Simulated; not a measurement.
# SiNH (singlet): wave-function methods side by side at distance Si1–H3 = 1.624 Å, 6-31G

Aim: climb from Hartree-Fock through coupled cluster and multireference methods for SiNH (singlet) at one geometry and basis, and see what each rung misses.

The runs use an electronic-structure code, Gaussian basis; 6-31G, core rule «outside noble gas», up to 6 orbitals frozen.

Plan: UHF; CCSD(T) on RHF; CCSD(T) on UHF; BCCD(T) on RHF; CISD; CCSDT(Q) on RHF; CCSDT(Q) on UHF; CISDTQ; CCSDTQ on RHF; CASSCF and MRCISD+Q, 2 electrons in 2 orbitals; CASSCF and NEVPT2, 2 electrons in 2 orbitals; CASSCF and MRCISD+Q, 10 electrons in 9 orbitals; CASSCF and NEVPT2, 10 electrons in 9 orbitals; Full CI.

19 further runs of the same task are left out: 2 for a known fault of the program, 10 that didn't finish, 7 set aside as unsound or not needed.

**1. What is computed**

The geometry derives from a PBE0/def2-TZVP stationary point (not a proven minimum). One bond is set to the value named and the two fragments are kept rigid.

3 atoms, charge 0, spin multiplicity 1.

Atoms are counted from 1 here; the program's logs count them from 0.

Bond lengths: Si1–N2 1.557 Å, Si1–H3 1.624 Å. Angles: N2–Si1–H3 180.0°.

In the tables R marks a restricted determinant and U an unrestricted one; 'valence' is the active space of 10 electrons in 9 orbitals; 'pair' is the active space of 2 electrons in 2 orbitals; energies count from the table's Hartree-Fock row.

**2. UHF**

Input file in.yaml:

```yaml
crystal:
  periodic: [false, false, false]
  atoms:
    - {symbol: Si, position_ang: [0.000000, 0.000000, -0.022355]}
    - {symbol: N, position_ang: [0.000000, 0.000000, -1.579290]}
    - {symbol: H, position_ang: [0.000000, 0.000000, 1.601645]}
basis:
  gaussian: {orbitals: 6-31G}
magnetization: {spin_polarized: true, initial_magnetization: 0}
hamiltonian: {xc: hf}
output: {orbitals: {seedname: orbitals}}
```

Launch:

```console
$ dft run in.yaml --threads 1 --pin off --events-out ev --progress --plain --max-ram 2393MiB
```

Output:

```text
Functional definition: HF
  name "HF"
  cite "Fock, Z. Phys. 61, 126 (1930) doi:10.1007/BF01340294"
  parent pbe
  exchange = exact_x
  correlation = 0
305 factors; integrals over basis functions are off by at most 1.6e-4 eV
mean field evaluation 1: about -9345.6262 eV, gradient 3.5e1 eV
mean field evaluation 2: about -9345.6682 eV, gradient 3.5e1 eV
mean field evaluation 4: about -9352.7512 eV, gradient 2.4e0 eV
mean field evaluation 8: about -9352.8655 eV, gradient 1.4e-1 eV
mean field evaluation 16: about -9353.0610 eV, gradient 1.3e0 eV
mean field evaluation 32: about -9353.1381 eV, gradient 1.6e0 eV
mean field evaluation 64: about -9348.8915 eV, gradient 1.4e1 eV
mean field evaluation 96: about -9347.2407 eV, gradient 3.1e0 eV
mean field evaluation 128: about -9328.3759 eV, gradient 3.5e1 eV
mean field -9353.59886205 eV, -343.7384180834 hartree, gradient 2.1e-5 eV, S^2 1.074579; 6 other end points of the search recorded, 0 dependent functions left out
reference -9353.59886205 eV, -343.7384180834 hartree; 11, 11 occupied and 13, 13 virtual orbitals, 305 factors
Total energy: -9353.59886205 eV, -343.7384180834 hartree
```

It took 0.93 s on 1 thread of Arm Neoverse V1, shared host.

From the report: ⟨S²⟩ of the determinant 1.075 (pure singlet: 0.00). The determinant is far from a pure spin state, so its energy mixes those of several spin states (harmless only where they are near-degenerate, as at dissociation).

The unrestricted solution breaks the spin symmetry, so the restricted determinant is unstable here.

**3. CCSD(T) on RHF**

Changes to in.yaml since step 2:

```diff
@@ -8,4 +8,3 @@
   gaussian: {orbitals: 6-31G}
-magnetization: {spin_polarized: true, initial_magnetization: 0}
-hamiltonian: {xc: hf}
-output: {orbitals: {seedname: orbitals}}
+magnetization: {spin_polarized: false}
+correlation: {method: ccsd_t, electrons: outside_noble_gas}
```

The command is unchanged.

Output (excerpt; [...] marks lines left out):

```text
Functional definition: HF
  name "HF"
  cite "Fock, Z. Phys. 61, 126 (1930) doi:10.1007/BF01340294"
  parent pbe
[...]
305 factors; integrals over basis functions are off by at most 1.6e-4 eV
[...]
mean field -9352.86612233 eV, -343.7114903954 hartree, gradient 3.4e-6 eV, S^2 0.000000; 0 other end points of the search recorded, 0 dependent functions left out; unrestricted orbitals would lower it
6 core orbitals not correlated: weight in the atoms' cores, before any rotation towards them, 1.000 or more for the frozen orbitals, at most 0.000 for the correlated occupied ones
reference -9352.86612233 eV, -343.7114903954 hartree; 5, 5 occupied and 13, 13 virtual orbitals, 305 factors
second order -6.44913887 eV of doubles, -0.00000000 eV of singles
cycle   1  -5.29054268 eV  change     1.2e0 eV  update   1.8e-1
[...]
cycle  13  -6.08615748 eV  change    7.9e-6 eV  update   2.0e-6
perturbative correction -0.32775210 eV, -0.0120446675 hartree
WARN: the results are in doubt because among natural orbitals full CI differs from the method by -0.098 eV
Total energy: -9359.28003191 eV, -343.9471972248 hartree
In doubt: among natural orbitals full CI differs from the method by -0.098 eV
```

Wall time 0.3 s (1 thread of Arm Neoverse V1, shared host).

From the report: correlation -6.4139 eV; T1 0.030; largest double amplitude 0.14. Mind the lines of doubt at the end of the log.

**4. CCSD(T) on UHF**

Changes to in.yaml since step 3:

```diff
@@ -8,3 +8,3 @@
   gaussian: {orbitals: 6-31G}
-magnetization: {spin_polarized: false}
+magnetization: {spin_polarized: true, initial_magnetization: 0}
 correlation: {method: ccsd_t, electrons: outside_noble_gas}
```

The command is unchanged.

Output (excerpt; [...] marks lines left out):

```text
Functional definition: HF
  name "HF"
  cite "Fock, Z. Phys. 61, 126 (1930) doi:10.1007/BF01340294"
  parent pbe
[...]
305 factors; integrals over basis functions are off by at most 1.6e-4 eV
[...]
mean field -9353.59886205 eV, -343.7384180834 hartree, gradient 5.4e-6 eV, S^2 1.074581; 14 other end points of the search recorded, 0 dependent functions left out
determinant -9353.59886205 eV, -343.7384180834 hartree, with singles and doubles -9358.90386094 eV, -343.9333731968 hartree
determinant -9351.05082122 eV, -343.6447793098 hartree, with singles and doubles -9355.06422055 eV, -343.7922690148 hartree
determinant -9349.94443851 eV, -343.6041204951 hartree, with singles and doubles -9354.12944847 eV, -343.7579167746 hartree
determinant -9352.86612233 eV, -343.7114903954 hartree, with singles and doubles -9358.95527623 eV, -343.9352626737 hartree
6 core orbitals not correlated: weight in the atoms' cores, before any rotation towards them, 1.000 or more for the frozen orbitals, at most 0.000 for the correlated occupied ones
reference -9353.59886205 eV, -343.7384180834 hartree; 5, 5 occupied and 13, 13 virtual orbitals, 305 factors
second order -3.63179363 eV of doubles, -0.00000000 eV of singles
cycle   1  -5.31446273 eV  change   -9.5e-3 eV  update   7.2e-3
[...]
cycle  11  -5.35484959 eV  change   -1.1e-5 eV  update   4.0e-6
perturbative correction -0.22038873 eV, -0.0080991365 hartree
WARN: the results are in doubt because among natural orbitals full CI differs from the method by -0.111 eV
Total energy: -9359.17410038 eV, -343.9433043128 hartree
In doubt: among natural orbitals full CI differs from the method by -0.111 eV
```

Wall time 2.1 s (1 thread of Arm Neoverse V1, shared host).

From the report: ⟨S²⟩ of the determinant 1.075 (pure singlet: 0.00); correlation -5.5752 eV; T1 0.130; largest double amplitude 0.16. The determinant is far from a pure spin state, so its energy mixes those of several spin states (harmless only where they are near-degenerate, as at dissociation). The program marks this result as in doubt; its last lines say why.

**5. BCCD(T) on RHF**

Changes to in.yaml since step 4:

```diff
@@ -8,3 +8,3 @@
   gaussian: {orbitals: 6-31G}
-magnetization: {spin_polarized: true, initial_magnetization: 0}
-correlation: {method: ccsd_t, electrons: outside_noble_gas}
+magnetization: {spin_polarized: false}
+correlation: {method: bccd_t, electrons: outside_noble_gas}
```

Same command.

Output (excerpt; [...] marks lines left out):

```text
Functional definition: HF
  name "HF"
  cite "Fock, Z. Phys. 61, 126 (1930) doi:10.1007/BF01340294"
  parent pbe
[...]
305 factors; integrals over basis functions are off by at most 1.6e-4 eV
[...]
mean field -9352.86612233 eV, -343.7114903954 hartree, gradient 3.4e-6 eV, S^2 0.000000; 0 other end points of the search recorded, 0 dependent functions left out; unrestricted orbitals would lower it
6 core orbitals not correlated: weight in the atoms' cores, before any rotation towards them, 1.000 or more for the frozen orbitals, at most 0.000 for the correlated occupied ones
reference -9352.86612233 eV, -343.7114903954 hartree; 5, 5 occupied and 13, 13 virtual orbitals, 305 factors
second order -6.44913887 eV of doubles, -0.00000000 eV of singles
cycle   1  -5.18438737 eV  change     1.3e0 eV  update   1.8e-1
[...]
cycle  14  -6.01337272 eV  change    4.9e-6 eV  update   1.1e-6
perturbative correction -0.41360933 eV, -0.0151998625 hartree
WARN: the results are in doubt because among natural orbitals full CI differs from the method by -0.088 eV
Total energy: -9359.29310438 eV, -343.9476776293 hartree
In doubt: among natural orbitals full CI differs from the method by -0.088 eV
```

Run time: 0.36 s. Hardware: 1 thread of Arm Neoverse V1, shared host.

From the report: correlation -6.4270 eV; largest double amplitude 0.14. Mind the lines of doubt at the end of the log.

**6. CISD**

Changes to in.yaml since step 5:

```diff
@@ -8,3 +8,2 @@
   gaussian: {orbitals: 6-31G}
-magnetization: {spin_polarized: false}
-correlation: {method: bccd_t, electrons: outside_noble_gas}
+correlation: {active_space: {ras: {orbitals: [5, 0, 13], electrons: 10, max_holes: 2, max_particles: 2}, fixed_orbitals: true}}
```

Same command.

Output:

```text
Functional definition: HF
  name "HF"
  cite "Fock, Z. Phys. 61, 126 (1930) doi:10.1007/BF01340294"
  parent pbe
  exchange = exact_x
  correlation = 0
305 factors; integrals over basis functions are off by at most 1.6e-4 eV
mean field evaluation 1: about -9345.6830 eV, gradient 5.0e1 eV
mean field evaluation 2: about -9345.6858 eV, gradient 5.0e1 eV
mean field evaluation 4: about -9352.7563 eV, gradient 3.4e0 eV
mean field evaluation 8: about -9352.8655 eV, gradient 1.9e-1 eV
mean field -9352.86612233 eV, -343.7114903954 hartree, gradient 3.4e-6 eV, S^2 0.000000; 0 other end points of the search recorded, 0 dependent functions left out
reference -9352.86612233 eV, -343.7114903954 hartree; 11, 11 occupied and 13, 13 virtual orbitals, 305 factors
state -9358.33941738 eV, -343.9126302783 hartree
Total energy: -9358.33941738 eV, -343.9126302783 hartree
```

Run time: 0.51 s. Hardware: 1 thread of Arm Neoverse V1, shared host.

From the report: 1,764 determinants.

**7. CCSDT(Q) on RHF**

Changes to in.yaml since step 6:

```diff
@@ -8,2 +8,3 @@
   gaussian: {orbitals: 6-31G}
-correlation: {active_space: {ras: {orbitals: [5, 0, 13], electrons: 10, max_holes: 2, max_particles: 2}, fixed_orbitals: true}}
+magnetization: {spin_polarized: false}
+correlation: {method: ccsdt_q, electrons: outside_noble_gas}
```

The command is unchanged.

Output (excerpt; [...] marks lines left out):

```text
Functional definition: HF
  name "HF"
  cite "Fock, Z. Phys. 61, 126 (1930) doi:10.1007/BF01340294"
  parent pbe
[...]
507 factors; integrals over basis functions are off by at most 6.8e-8 eV
[...]
mean field -9352.86624281 eV, -343.7114948227 hartree, gradient 3.5e-6 eV, S^2 0.000000; 0 other end points of the search recorded, 0 dependent functions left out; unrestricted orbitals would lower it
6 core orbitals not correlated: weight in the atoms' cores, before any rotation towards them, 1.000 or more for the frozen orbitals, at most 0.000 for the correlated occupied ones
reference -9352.86624281 eV, -343.7114948227 hartree; 5, 5 occupied and 13, 13 virtual orbitals, 507 factors
second order -6.44916217 eV of doubles, -0.00000000 eV of singles
cycle   1  -5.29054398 eV  change     1.2e0 eV  update   2.0e-1
[...]
cycle  18  -6.41965075 eV  change   -3.6e-7 eV  update   3.3e-7
perturbative correction -0.08196368 eV, -0.0030121097 hartree
Total energy: -9359.36785724 eV, -343.9504247462 hartree
```

Run time: 0.96 s. Hardware: 1 thread of Arm Neoverse V1, shared host.

From the report: correlation -6.5016 eV; T1 0.028; largest double amplitude 0.15.

**8. CCSDT(Q) on UHF**

Changes to in.yaml since step 7:

```diff
@@ -8,3 +8,3 @@
   gaussian: {orbitals: 6-31G}
-magnetization: {spin_polarized: false}
+magnetization: {spin_polarized: true, initial_magnetization: 0}
 correlation: {method: ccsdt_q, electrons: outside_noble_gas}
```

Same command.

Output (excerpt; [...] marks lines left out):

```text
Functional definition: HF
  name "HF"
  cite "Fock, Z. Phys. 61, 126 (1930) doi:10.1007/BF01340294"
  parent pbe
[...]
507 factors; integrals over basis functions are off by at most 6.8e-8 eV
[...]
mean field -9353.59896880 eV, -343.7384220063 hartree, gradient 5.6e-6 eV, S^2 1.074574; 14 other end points of the search recorded, 0 dependent functions left out
determinant -9353.59896880 eV, -343.7384220063 hartree, with singles and doubles -9358.90398127 eV, -343.9333776188 hartree
determinant -9351.05094156 eV, -343.6447837323 hartree, with singles and doubles -9355.06433838 eV, -343.7922733452 hartree
determinant -9349.94456400 eV, -343.6041251071 hartree, with singles and doubles -9354.12957805 eV, -343.7579215366 hartree
determinant -9352.86624281 eV, -343.7114948227 hartree, with singles and doubles -9358.95538793 eV, -343.9352667785 hartree
6 core orbitals not correlated: weight in the atoms' cores, before any rotation towards them, 1.000 or more for the frozen orbitals, at most 0.000 for the correlated occupied ones
reference -9353.59896880 eV, -343.7384220063 hartree; 5, 5 occupied and 13, 13 virtual orbitals, 507 factors
second order -3.63182047 eV of doubles, -0.00000000 eV of singles
cycle   1  -3.82121897 eV  change   -1.9e-1 eV  update   1.5e-1
[...]
cycle  23  -5.67949316 eV  change   -1.0e-7 eV  update   1.4e-7
perturbative correction -0.08410555 eV, -0.0030908220 hartree
Total energy: -9359.36256751 eV, -343.9502303522 hartree
```

Wall time 6 s (1 thread of Arm Neoverse V1, shared host).

From the report: ⟨S²⟩ of the determinant 1.075 (pure singlet: 0.00); correlation -5.7636 eV; T1 0.138; largest double amplitude 0.18. The determinant is far from a pure spin state, so its energy mixes those of several spin states (harmless only where they are near-degenerate, as at dissociation).

**9. CISDTQ**

Changes to in.yaml since step 8:

```diff
@@ -8,3 +8,2 @@
   gaussian: {orbitals: 6-31G}
-magnetization: {spin_polarized: true, initial_magnetization: 0}
-correlation: {method: ccsdt_q, electrons: outside_noble_gas}
+correlation: {active_space: {ras: {orbitals: [5, 0, 13], electrons: 10, max_holes: 4, max_particles: 4}, fixed_orbitals: true}}
```

Launched as before.

Output:

```text
Functional definition: HF
  name "HF"
  cite "Fock, Z. Phys. 61, 126 (1930) doi:10.1007/BF01340294"
  parent pbe
  exchange = exact_x
  correlation = 0
305 factors; integrals over basis functions are off by at most 1.6e-4 eV
mean field evaluation 1: about -9345.6830 eV, gradient 5.0e1 eV
mean field evaluation 2: about -9345.6858 eV, gradient 5.0e1 eV
mean field evaluation 4: about -9352.7563 eV, gradient 3.4e0 eV
mean field evaluation 8: about -9352.8655 eV, gradient 1.9e-1 eV
mean field -9352.86612233 eV, -343.7114903954 hartree, gradient 3.4e-6 eV, S^2 0.000000; 0 other end points of the search recorded, 0 dependent functions left out
reference -9352.86612233 eV, -343.7114903954 hartree; 11, 11 occupied and 13, 13 virtual orbitals, 305 factors
state -9359.24803083 eV, -343.9460212070 hartree
Total energy: -9359.24803083 eV, -343.9460212070 hartree
```

It took 2.7 s on 1 thread of Arm Neoverse V1, shared host.

From the report: 276,306 determinants.

**10. CCSDTQ on RHF**

Changes to in.yaml since step 9:

```diff
@@ -8,2 +8,3 @@
   gaussian: {orbitals: 6-31G}
-correlation: {active_space: {ras: {orbitals: [5, 0, 13], electrons: 10, max_holes: 4, max_particles: 4}, fixed_orbitals: true}}
+magnetization: {spin_polarized: false}
+correlation: {method: ccsdtq, electrons: outside_noble_gas}
```

The command is unchanged.

Output (excerpt; [...] marks lines left out):

```text
Functional definition: HF
  name "HF"
  cite "Fock, Z. Phys. 61, 126 (1930) doi:10.1007/BF01340294"
  parent pbe
[...]
507 factors; integrals over basis functions are off by at most 6.8e-8 eV
[...]
mean field -9352.86624281 eV, -343.7114948227 hartree, gradient 3.5e-6 eV, S^2 0.000000; 0 other end points of the search recorded, 0 dependent functions left out; unrestricted orbitals would lower it
6 core orbitals not correlated: weight in the atoms' cores, before any rotation towards them, 1.000 or more for the frozen orbitals, at most 0.000 for the correlated occupied ones
reference -9352.86624281 eV, -343.7114948227 hartree; 5, 5 occupied and 13, 13 virtual orbitals, 507 factors
second order -6.44916217 eV of doubles, -0.00000000 eV of singles
cycle   1  -5.29054356 eV  change     1.2e0 eV  update   2.0e-1
[...]
cycle  19  -6.47493030 eV  change   -3.1e-7 eV  update   5.0e-7
Total energy: -9359.34117311 eV, -343.9494441225 hartree
```

Wall time 9 s (1 thread of Arm Neoverse V1, shared host).

From the report: correlation -6.4749 eV; T1 0.027; largest double amplitude 0.15.

**11. CASSCF and MRCISD+Q, 2 electrons in 2 orbitals**

Changes to in.yaml since step 10:

```diff
@@ -8,3 +8,2 @@
   gaussian: {orbitals: 6-31G}
-magnetization: {spin_polarized: false}
-correlation: {method: ccsdtq, electrons: outside_noble_gas}
+correlation: {method: fic_mrcisd_q, electrons: outside_noble_gas, active_space: {window: {electrons: 2, orbitals: 2}}}
```

Launched as before.

Output (excerpt; [...] marks lines left out):

```text
Functional definition: HF
  name "HF"
  cite "Fock, Z. Phys. 61, 126 (1930) doi:10.1007/BF01340294"
  parent pbe
[...]
305 factors; integrals over basis functions are off by at most 1.6e-4 eV
[...]
mean field -9352.86612233 eV, -343.7114903954 hartree, gradient 3.4e-6 eV, S^2 0.000000; 0 other end points of the search recorded, 0 dependent functions left out; unrestricted orbitals would lower it
reference -9352.86612233 eV, -343.7114903954 hartree; 11, 11 occupied and 13, 13 virtual orbitals, 305 factors
state -9353.86962300 eV, -343.7483683647 hartree
contracted CI cycle   1: correlation 0.00000000 eV, 0.0000000000 hartree, residual 1.62e1 eV
contracted CI cycle   2: correlation -4.17779307 eV, -0.1535310636 hartree, residual 4.33e0 eV
contracted CI cycle   3: correlation -4.61194087 eV, -0.1694857009 hartree, residual 1.52e0 eV
contracted CI cycle   4: correlation -4.66303832 eV, -0.1713634975 hartree, residual 5.15e-1 eV
contracted CI cycle   5: correlation -4.66986522 eV, -0.1716143814 hartree, residual 2.00e-1 eV
contracted CI cycle   6: correlation -4.67080934 eV, -0.1716490773 hartree, residual 7.12e-2 eV
contracted CI cycle   7: correlation -4.67092105 eV, -0.1716531827 hartree, residual 2.34e-2 eV
contracted CI cycle   8: correlation -4.67093636 eV, -0.1716537451 hartree, residual 8.55e-3 eV
contracted CI cycle   9: correlation -4.67093863 eV, -0.1716538287 hartree, residual 3.39e-3 eV
contracted CI cycle  10: correlation -4.67093897 eV, -0.1716538410 hartree, residual 1.35e-3 eV
state -9353.86962300 eV, -343.7483683647 hartree; corrected -9359.12479176 eV, -343.9414922545 hartree
Total energy: -9359.12479176 eV, -343.9414922545 hartree
```

It took 0.48 s on 1 thread of Arm Neoverse V1, shared host.

From the report: 4 determinants; active occupations 1.86, 0.14.

**12. CASSCF and NEVPT2, 2 electrons in 2 orbitals**

Changes to in.yaml since step 11:

```diff
@@ -8,2 +8,2 @@
   gaussian: {orbitals: 6-31G}
-correlation: {method: fic_mrcisd_q, electrons: outside_noble_gas, active_space: {window: {electrons: 2, orbitals: 2}}}
+correlation: {method: sc_nevpt2, electrons: outside_noble_gas, active_space: {window: {electrons: 2, orbitals: 2}}}
```

Launched as before.

Output:

```text
Functional definition: HF
  name "HF"
  cite "Fock, Z. Phys. 61, 126 (1930) doi:10.1007/BF01340294"
  parent pbe
  exchange = exact_x
  correlation = 0
305 factors; integrals over basis functions are off by at most 1.6e-4 eV
mean field evaluation 1: about -9345.6830 eV, gradient 5.0e1 eV
mean field evaluation 2: about -9345.6858 eV, gradient 5.0e1 eV
mean field evaluation 4: about -9352.7563 eV, gradient 3.4e0 eV
mean field evaluation 8: about -9352.8655 eV, gradient 1.9e-1 eV
mean field -9352.86612233 eV, -343.7114903954 hartree, gradient 3.4e-6 eV, S^2 0.000000; 0 other end points of the search recorded, 0 dependent functions left out; unrestricted orbitals would lower it
reference -9352.86612233 eV, -343.7114903954 hartree; 11, 11 occupied and 13, 13 virtual orbitals, 305 factors
state -9353.86962300 eV, -343.7483683647 hartree
state -9353.86962300 eV, -343.7483683647 hartree; corrected -9358.88463045 eV, -343.9326664892 hartree
Total energy: -9358.88463045 eV, -343.9326664892 hartree
```

Run time: 0.36 s. Hardware: 1 thread of Arm Neoverse V1, shared host.

From the report: 4 determinants; active occupations 1.86, 0.14.

(Continued in part 2 of 2.)
